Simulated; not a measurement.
System: hcp Zn. Method: PBE (plane waves, PAW).

Run with plane-wave cutoff 500 eV, 5×5×5 k mesh, Fermi–Dirac smearing 0.1 eV, cell of 36 sites, scalar-relativistic PAW data made under PBE.

### Question
Give the computed vacancy formation energy and vacancy formation energy before relaxation.

### Answer

- vacancy formation energy = 0.43 eV
- vacancy formation energy before relaxation = 0.58 eV

Measured, for comparison: vacancy formation energy 0.54 eV (not corrected to a static lattice, monovacancy; as tabulated in Garrity and Choudhary (2023), arXiv:2112.11585). Computed (rounded) less measured: vacancy formation energy -0.11 eV.

Note: energies are extrapolated to zero smearing, and mesh and cell size move such values by some hundredths of an eV or more.
